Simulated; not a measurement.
C$_{2}$H$_{6}$FS (charge -1), singlet: at a first-order saddle point.

The input file, in.yaml:

```yaml
crystal:
  periodic: [false, false, false]
  atoms:
    - {symbol: F, position_ang: [-1.098053, -0.582648, 1.204458]}
    - {symbol: C, position_ang: [0.552340, -0.778180, 0.728420]}
    - {symbol: C, position_ang: [0.972052, -0.044948, -0.378036]}
    - {symbol: H, position_ang: [-0.441105, 0.856717, -0.874771]}
    - {symbol: S, position_ang: [-1.661338, 1.573800, -1.222243]}
    - {symbol: H, position_ang: [0.442519, -1.854299, 0.618358]}
    - {symbol: H, position_ang: [0.919413, -0.481759, 1.707885]}
    - {symbol: H, position_ang: [1.519191, 0.882732, -0.244578]}
    - {symbol: H, position_ang: [1.029133, -0.513069, -1.355522]}
    - {symbol: H, position_ang: [-2.234153, 0.941653, -0.184071]}
basis:
  gaussian: {orbitals: "def2-TZVPPD.json"}
total_charge: -1
hamiltonian: {xc: {name: r2SCAN0}, dispersion: d4}
```

The basis file named in the input lies beside it (Basis Set Exchange, JSON).

Command:

```bash
dft run in.yaml --threads 4 --pin off --events-out ev --progress --plain --max-ram 9574MiB
```

The run's output:

```
Functional definition: r2SCAN0
  name "r2SCAN0"
  cite "Bursch, Neugebauer, Ehlert & Grimme, J. Chem. Phys. 156, 134105 (2022) doi:10.1063/5.0086040"
  cite "Furness, Kaplan, Ning, Perdew & Sun, J. Phys. Chem. Lett. 11, 8208 (2020) doi:10.1021/acs.jpclett.0c02405"
  cite "Furness, Kaplan, Ning, Perdew & Sun, J. Phys. Chem. Lett. 11, 9248 (2020) doi:10.1021/acs.jpclett.0c03077"
  parent r2scan
  parameter a = 0.25
  parameter k0 = 0.174
  parameter k1 = 0.065
  parameter a1 = 4.9479
  exchange = (1 - a)*r2scan_x(k0 = k0, k1 = k1, a1 = a1) + a*exact_x
  correlation = r2scan_c
1255 factors; their error is unknown
mean field evaluation 1: about -15718.8937 eV, gradient 3.6e1 eV
mean field evaluation 2: about -15716.6782 eV, gradient 4.6e1 eV
mean field evaluation 4: about -15721.9926 eV, gradient 3.3e0 eV
mean field evaluation 8: about -15722.0132 eV, gradient 3.3e-2 eV
mean field evaluation 16: about -15722.0350 eV, gradient 2.1e-4 eV
mean field -15722.03495258 eV, -577.7741277293 hartree, gradient 3.6e-5 eV, S^2 0.000000; 0 other end points of the search recorded, 0 dependent functions left out
reference -15722.03497028 eV, -577.7741283798 hartree; 22, 22 occupied and 245, 245 virtual orbitals, 1255 factors
Total energy: -15722.09012596 eV, -577.7761553137 hartree
```

The lines “mean field evaluation” count trial sets of orbitals through the whole run, from several starts and some on an approximate energy, so they need not fall steadily or lie above the final value.

Hardware: 4 CPU threads of a Oxide Virtual Turin-like, shared host. Wall time about 3.7 s.
